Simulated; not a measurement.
# SiH3Cl (singlet): one geometry, many settings at distance Cl1–H2 along a hydrogen transfer = 1.279 Å

What do other methods and options give for SiH3Cl (singlet) at this geometry, and how long do they take?

The runs use an electronic-structure code, Gaussian basis; the settings change from run to run.

7 further runs of the same task are left out: 2 for a mislabelled method, 5 that didn't finish.

### 1 What is computed

The geometry derives from fragments relaxed apart (PBE0/def2-TZVP) and kept rigid, so it is no stationary point. A hydrogen atom is moved between rigid fragments.

5 atoms, charge 0, spin multiplicity 1.

Atoms are counted from 1 here; the program's logs count them from 0.

Bond lengths: Cl1–H2 1.279 Å, Si3–H4 1.526 Å, Si3–H5 1.526 Å. Angles: H4–Si3–H5 91.2°.

Coordinates:

```
Cl   -1.4484    0.0265    0.0000
H    -0.1696    0.0265    0.0000
Si    1.6706    0.0265    0.0000
H     2.2828   -0.8478    1.0900
H     2.2828   -0.8478   -1.0900
```

### 2 CISDTQ/STO-3G

Contents of in.yaml:

```yaml
crystal:
  periodic: [false, false, false]
  atoms:
    - {symbol: Cl, position_ang: [-1.448406, 0.026478, 0.000000]}
    - {symbol: H, position_ang: [-0.169606, 0.026478, 0.000000]}
    - {symbol: Si, position_ang: [1.670594, 0.026478, 0.000000]}
    - {symbol: H, position_ang: [2.282775, -0.847806, 1.090012]}
    - {symbol: H, position_ang: [2.282775, -0.847806, -1.090012]}
basis:
  gaussian: {orbitals: STO-3G}
correlation: {active_space: {ras: {orbitals: [7, 0, 4], electrons: 14, max_holes: 4, max_particles: 4}, fixed_orbitals: true}}
```

Run with:

```console
$ dft run in.yaml --threads 1 --pin off --events-out ev --progress --plain --max-ram 2393MiB
```

Standard output:

```text
Functional definition: HF
  name "HF"
  cite "Fock, Z. Phys. 61, 126 (1930) doi:10.1007/BF01340294"
  parent pbe
  exchange = exact_x
  correlation = 0
227 factors; integrals over basis functions are off by at most 2.6e-5 eV
mean field evaluation 1: about -20184.0152 eV, gradient 1.4e1 eV
mean field evaluation 2: about -20184.0379 eV, gradient 1.4e1 eV
mean field evaluation 4: about -20185.1276 eV, gradient 5.6e-1 eV
mean field evaluation 8: about -20185.1328 eV, gradient 1.2e-2 eV
mean field -20185.13280165 eV, -741.7899484862 hartree, gradient 1.4e-6 eV, S^2 0.000000; 0 other end points of the search recorded, 0 dependent functions left out
reference -20185.13280165 eV, -741.7899484862 hartree; 17, 17 occupied and 4, 4 virtual orbitals, 227 factors
state -20187.15924874 eV, -741.8644190431 hartree
Total energy: -20187.15924874 eV, -741.8644190431 hartree
```

Wall time 0.36 s (1 thread of Arm Neoverse V2, shared host).

From the report: 16,207 determinants.

### 3 BCCD on RHF/cc-pVDZ

in.yaml: that of step 2 with these lines changed.

```diff
@@ -9,3 +9,4 @@
 basis:
-  gaussian: {orbitals: STO-3G}
-correlation: {active_space: {ras: {orbitals: [7, 0, 4], electrons: 14, max_holes: 4, max_particles: 4}, fixed_orbitals: true}}
+  gaussian: {orbitals: cc-pVDZ}
+magnetization: {spin_polarized: false}
+correlation: {method: bccd, electrons: outside_noble_gas}
```

The command is unchanged.

Standard output, shortened:

```text
Functional definition: HF
  name "HF"
  cite "Fock, Z. Phys. 61, 126 (1930) doi:10.1007/BF01340294"
  parent pbe
[...]
512 factors; integrals over basis functions are off by at most 1.2e-3 eV
[...]
mean field -20410.70921944 eV, -750.0797289387 hartree, gradient 4.3e-6 eV, S^2 0.000000; 0 other end points of the search recorded, 0 dependent functions left out; unrestricted orbitals would lower it
10 core orbitals not correlated: weight in the atoms' cores, before any rotation towards them, 1.000 or more for the frozen orbitals, at most 0.000 for the correlated occupied ones
reference -20410.70921944 eV, -750.0797289387 hartree; 7, 7 occupied and 34, 34 virtual orbitals, 512 factors
second order -6.71028884 eV of doubles, -0.00000000 eV of singles
cycle   1  -7.52616517 eV  change   -8.2e-1 eV  update   7.1e-2
[...]
cycle  11  -7.82802735 eV  change   -2.2e-6 eV  update   1.0e-5
Total energy: -20418.53724679 eV, -750.3674036379 hartree
```

Run time: 0.66 s. Hardware: 1 thread of Arm Neoverse V2, shared host.

From the report: correlation -7.8280 eV; largest double amplitude 0.10.

### 4 HF/def2-SVP

in.yaml: that of step 3 with these lines changed.

```diff
@@ -9,4 +9,5 @@
 basis:
-  gaussian: {orbitals: cc-pVDZ}
-magnetization: {spin_polarized: false}
-correlation: {method: bccd, electrons: outside_noble_gas}
+  gaussian: {orbitals: def2-SVP}
+magnetization: {spin_polarized: true, initial_magnetization: 0}
+hamiltonian: {xc: hf}
+output: {orbitals: {seedname: orbitals}}
```

Same command.

Standard output:

```text
Functional definition: HF
  name "HF"
  cite "Fock, Z. Phys. 61, 126 (1930) doi:10.1007/BF01340294"
  parent pbe
  exchange = exact_x
  correlation = 0
486 factors; integrals over basis functions are off by at most 1.5e-3 eV
mean field evaluation 1: about -20403.1955 eV, gradient 9.7e0 eV
mean field evaluation 2: about -20403.1964 eV, gradient 9.7e0 eV
mean field evaluation 4: about -20404.0335 eV, gradient 1.0e0 eV
mean field evaluation 8: about -20404.0560 eV, gradient 3.5e-3 eV
mean field evaluation 16: about -20404.1761 eV, gradient 1.1e-3 eV
mean field -20404.17611671 eV, -749.8396418419 hartree, gradient 1.8e-5 eV, S^2 0.435629; 1 other end points of the search recorded, 0 dependent functions left out
reference -20404.17611671 eV, -749.8396418419 hartree; 17, 17 occupied and 34, 34 virtual orbitals, 486 factors
Total energy: -20404.17611671 eV, -749.8396418419 hartree
```

It took 0.48 s on 1 thread of Arm Neoverse V2, shared host.

From the report: ⟨S²⟩ of the determinant 0.436 (pure singlet: 0.00).

### 5 HF/6-31G*

in.yaml: that of step 4 with these lines changed.

```diff
@@ -9,4 +9,4 @@
 basis:
-  gaussian: {orbitals: def2-SVP}
-magnetization: {spin_polarized: true, initial_magnetization: 0}
+  gaussian: {orbitals: "6-31G*"}
+magnetization: {spin_polarized: false}
 hamiltonian: {xc: hf}
```

The command is unchanged.

Standard output:

```text
Functional definition: HF
  name "HF"
  cite "Fock, Z. Phys. 61, 126 (1930) doi:10.1007/BF01340294"
  parent pbe
  exchange = exact_x
  correlation = 0
425 factors; integrals over basis functions are off by at most 8.9e-4 eV
mean field evaluation 1: about -20408.5048 eV, gradient 1.4e1 eV
mean field evaluation 2: about -20408.5245 eV, gradient 1.4e1 eV
mean field evaluation 4: about -20409.3758 eV, gradient 1.3e0 eV
mean field evaluation 8: about -20409.3942 eV, gradient 2.3e-3 eV
mean field -20409.39415943 eV, -750.0314013747 hartree, gradient 4.4e-5 eV, S^2 0.000000; 0 other end points of the search recorded, 0 dependent functions left out
reference -20409.39415943 eV, -750.0314013747 hartree; 17, 17 occupied and 27, 27 virtual orbitals, 425 factors
Total energy: -20409.39415943 eV, -750.0314013747 hartree
```

It took 0.21 s on 1 thread of Arm Neoverse V2, shared host.

### 6 CCSDT/STO-3G

in.yaml: that of step 5 with these lines changed.

```diff
@@ -9,5 +9,7 @@
 basis:
-  gaussian: {orbitals: "6-31G*"}
+  gaussian: {orbitals: STO-3G}
 magnetization: {spin_polarized: false}
-hamiltonian: {xc: hf}
-output: {orbitals: {seedname: orbitals}}
+hamiltonian: {xc: {name: PBE}}
+correlation: {method: ccsdt, electrons: outside_noble_gas, diis_vectors: 2}
+scf: {omitted_lower_state_checks: [cluster_reference]}
+output: {forces: true}
```

The command is unchanged.

Standard output, shortened:

```text
Functional definition: PBE
  name "PBE"
  cite "Perdew, Burke & Ernzerhof, Phys. Rev. Lett. 77, 3865 (1996) doi:10.1103/PhysRevLett.77.3865"
  parent pbe
[...]
338 factors; integrals over basis functions are off by at most 4.1e-8 eV
[...]
mean field -20207.62658976 eV, -742.6165799524 hartree, gradient 6.3e-6 eV, S^2 0.000000; 0 other end points of the search recorded, 0 dependent functions left out
10 core orbitals not correlated: weight in the atoms' cores, before any rotation towards them, 0.999 or more for the frozen orbitals, at most 0.000 for the correlated occupied ones
reference -20184.77975976 eV, -741.7769744362 hartree; 7, 7 occupied and 4, 4 virtual orbitals, 338 factors
second order -1.43203774 eV of doubles, -0.18141658 eV of singles
cycle   1  -2.00593515 eV  change   -3.9e-1 eV  update   6.3e-2
[...]
cycle  19  -2.28016863 eV  change   -9.4e-8 eV  update   1.6e-6
[...]
Total energy: -20187.05992839 eV, -741.8607690877 hartree
Atom 0 at    -1.448406     0.026478     0.000000 Å, force    -4.804143    -0.271838     0.000000 eV/Å
Atom 1 at    -0.169606     0.026478     0.000000 Å, force     3.452691     0.561170     0.000000 eV/Å
Atom 2 at     1.670594     0.026478     0.000000 Å, force     2.021211    -1.547722     0.000000 eV/Å
Atom 3 at     2.282775    -0.847806     1.090012 Å, force    -0.334880     0.629195    -0.522777 eV/Å
Atom 4 at     2.282775    -0.847806    -1.090012 Å, force    -0.334880     0.629195     0.522777 eV/Å
Dipole moment:     0.592826     0.057898    -0.000000 e Å
Checks for a lower state left out: cluster_reference
```

It took 1.1 s on 1 thread of Arm Neoverse V2, shared host.

From the report: correlation -2.2802 eV; T1 0.019; largest double amplitude 0.14. The orbitals are Kohn-Sham ones, so correlation energy and T1 don't compare with those on Hartree-Fock orbitals.

### 7 NEVPT2(2,4)/6-31G

Contents of in.yaml:

```yaml
crystal:
  periodic: [false, false, false]
  atoms:
    - {symbol: Cl, position_ang: [-1.448406, 0.026478, 0.000000]}
    - {symbol: H, position_ang: [-0.169606, 0.026478, 0.000000]}
    - {symbol: Si, position_ang: [1.670594, 0.026478, 0.000000]}
    - {symbol: H, position_ang: [2.282775, -0.847806, 1.090012]}
    - {symbol: H, position_ang: [2.282775, -0.847806, -1.090012]}
basis:
  gaussian: {orbitals: 6-31G}
correlation: {method: sc_nevpt2, electrons: outside_noble_gas, active_space: {window: {electrons: 2, orbitals: 4}, states: [{multiplicity: 1, weights: [1, 1, 1, 0.5]}], root: 2}}
output: {forces: true}
```

Launched as before.

Standard output, shortened:

```text
Functional definition: HF
  name "HF"
  cite "Fock, Z. Phys. 61, 126 (1930) doi:10.1007/BF01340294"
  parent pbe
[...]
657 factors; integrals over basis functions are off by at most 7.4e-8 eV
[...]
mean field -20408.04623276 eV, -749.9818659833 hartree, gradient 2.0e-6 eV, S^2 0.000000; 0 other end points of the search recorded, 0 dependent functions left out; unrestricted orbitals would lower it
reference -20408.04623276 eV, -749.9818659833 hartree; 17, 17 occupied and 15, 15 virtual orbitals, 657 factors
state -20408.25109284 eV, -749.9893944525 hartree
state -20405.65878733 eV, -749.8941289822 hartree
state -20402.71154018 eV, -749.7858196469 hartree
state -20400.06499814 eV, -749.6885610209 hartree
state -20408.25109284 eV, -749.9893944525 hartree; corrected -20410.87025352 eV, -750.0856468323 hartree
state -20405.65878733 eV, -749.8941289822 hartree; corrected -20408.42658040 eV, -749.9958435014 hartree
state -20402.71154018 eV, -749.7858196469 hartree; corrected -20405.53595547 eV, -749.8896149946 hartree
state -20400.06499814 eV, -749.6885610209 hartree; corrected -20402.90614782 eV, -749.7929713459 hartree
[...]
Total energy: -20405.53595547 eV, -749.8896149946 hartree
Atom 0 at    -1.448406     0.026478     0.000000 Å, force    -4.943649     0.585683    -0.000000 eV/Å
Atom 1 at    -0.169606     0.026478     0.000000 Å, force     4.064945    -1.036693     0.000000 eV/Å
Atom 2 at     1.670594     0.026478     0.000000 Å, force     2.849953    -2.231944     0.000000 eV/Å
Atom 3 at     2.282775    -0.847806     1.090012 Å, force    -0.985624     1.341477     1.461411 eV/Å
Atom 4 at     2.282775    -0.847806    -1.090012 Å, force    -0.985624     1.341477    -1.461411 eV/Å
Dipole moment:     0.222216     0.057102     0.000000 e Å
```

It took 1.4 s on 1 thread of Arm Neoverse V2, shared host.

From the report: 10 determinants; active occupations (of the averaged states) 1.00, 0.84, 0.15, 0.01.

### 8 CCSD(T) on RHF/cc-pVDZ

in.yaml: that of step 7 with these lines changed.

```diff
@@ -9,4 +9,7 @@
 basis:
-  gaussian: {orbitals: 6-31G}
-correlation: {method: sc_nevpt2, electrons: outside_noble_gas, active_space: {window: {electrons: 2, orbitals: 4}, states: [{multiplicity: 1, weights: [1, 1, 1, 0.5]}], root: 2}}
+  gaussian: {orbitals: cc-pVDZ, point_charges: [{charge: -0.50, position_ang: [5.641, -0.324, 0.380]}]}
+magnetization: {spin_polarized: false}
+correlation: {method: ccsd_t, electrons: outside_noble_gas}
+accuracy: high
+scf: {omitted_lower_state_checks: [cluster_reference]}
 output: {forces: true}
```

Launched as before.

Standard output, shortened:

```text
Functional definition: HF
  name "HF"
  cite "Fock, Z. Phys. 61, 126 (1930) doi:10.1007/BF01340294"
  parent pbe
[...]
1082 factors; integrals over basis functions are off by at most 3.5e-9 eV
[...]
mean field -20410.88826778 eV, -750.0863088441 hartree, gradient 1.5e-8 eV, S^2 0.000000; 0 other end points of the search recorded, 0 dependent functions left out; unrestricted orbitals would lower it
10 core orbitals not correlated: weight in the atoms' cores, before any rotation towards them, 1.000 or more for the frozen orbitals, at most 0.000 for the correlated occupied ones
reference -20410.88826778 eV, -750.0863088441 hartree; 7, 7 occupied and 34, 34 virtual orbitals, 1082 factors
second order -6.70563316 eV of doubles, -0.00000000 eV of singles
cycle   1  -7.50652279 eV  change   -8.0e-1 eV  update   7.1e-2
[...]
cycle  25  -7.81991492 eV  change   6.0e-10 eV  update  4.8e-10
perturbative correction -0.17389528 eV, -0.0063905336 hartree
[...]
Total energy: -20418.88207798 eV, -750.3800759503 hartree
Atom 0 at    -1.448406     0.026478     0.000000 Å, force    -2.478420    -0.341589    -0.000141 eV/Å
Atom 1 at    -0.169606     0.026478     0.000000 Å, force     0.908090     0.596849    -0.001761 eV/Å
Atom 2 at     1.670594     0.026478     0.000000 Å, force     1.960362    -0.510517     0.040057 eV/Å
Atom 3 at     2.282775    -0.847806     1.090012 Å, force    -0.162973     0.105635     0.099078 eV/Å
Atom 4 at     2.282775    -0.847806    -1.090012 Å, force    -0.134281     0.099285    -0.123281 eV/Å
Dipole moment:     0.548789     0.015964     0.013938 e Å
Checks for a lower state left out: cluster_reference
```

Wall time 4.5 s (1 thread of Arm Neoverse V2, shared host).

From the report: correlation -7.9938 eV; T1 0.011; largest double amplitude 0.10.

### 9 All runs side by side

Where basis and cores are those of an earlier RCCSDT(Q)/cc-pVDZ run (-20418.7588 eV), and the state is the same kind, the miss against it is given.

| level | correlated | functions | energy (eV) | from RCCSDT(Q) (meV) | time |
| --- | --- | --- | --- | --- | --- |
| CISDTQ/STO-3G | outside noble gas | 21 | -20187.1592 |  | 0.36 s |
| BCCD on RHF/cc-pVDZ | outside noble gas | 51 | -20418.5372 | 221.6 | 0.66 s |
| HF/def2-SVP |  | 51 | -20404.1761 |  | 0.48 s |
| HF/6-31G* |  | 44 | -20409.3942 |  | 0.21 s |
| CCSDT/STO-3G (on PBE orbitals) | outside noble gas | 21 | -20187.0599 |  | 1.1 s |
| NEVPT2(2,4)/6-31G (excited root 2 of an average) | outside noble gas | 32 | -20405.5360 |  | 1.4 s |
| CCSD(T) on RHF/cc-pVDZ (beside a point charge) | outside noble gas | 51 | -20418.8821 |  | 4.5 s |

### 10 Summary of results

```
quantity                                                  value
    runs                                                      7
quickest                                      HF/6-31G*, 0.21 s
 slowest  CCSD(T) on RHF/cc-pVDZ (beside a point charge), 4.5 s
```

What this shows: Total energies in different bases, with other cores or another treatment of relativity can't be set against each other. CCSD(T) on RHF/cc-pVDZ (beside a point charge) took 22 times as long as HF/6-31G*; the jobs differ in more than the method.
